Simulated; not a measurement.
**Diamond-structure Ge**

All values below come from r²SCAN+SOC (PAW).

Settings: plane-wave cutoff 560 eV, 10×10×10 k mesh, Fermi–Dirac smearing 0.01 eV, PAW data made under PBE.

Cell: measured lattice: a = 5.6580 Å, b = 5.6580 Å, c = 5.6580 Å, α = 90.00°, β = 90.00°, γ = 90.00°.

```
Property            Result
--------  ----------------
band gap  0.35 eV (direct)
```

Measured, for comparison: indirect band gap (Γ to L) 0.79 eV (measured zero-point renormalisation of 52 meV added back here; inputs from Miglio et al. (2020), arXiv:2011.12765). Computed (rounded) less measured: band gap -0.44 eV. This level wrongly puts the conduction-band minimum at Γ, which makes the computed gap direct.

Note: cell and atoms aren't relaxed at this level (pressure 0.6 GPa).

Cost on a shared machine: roughly 100 core-seconds.
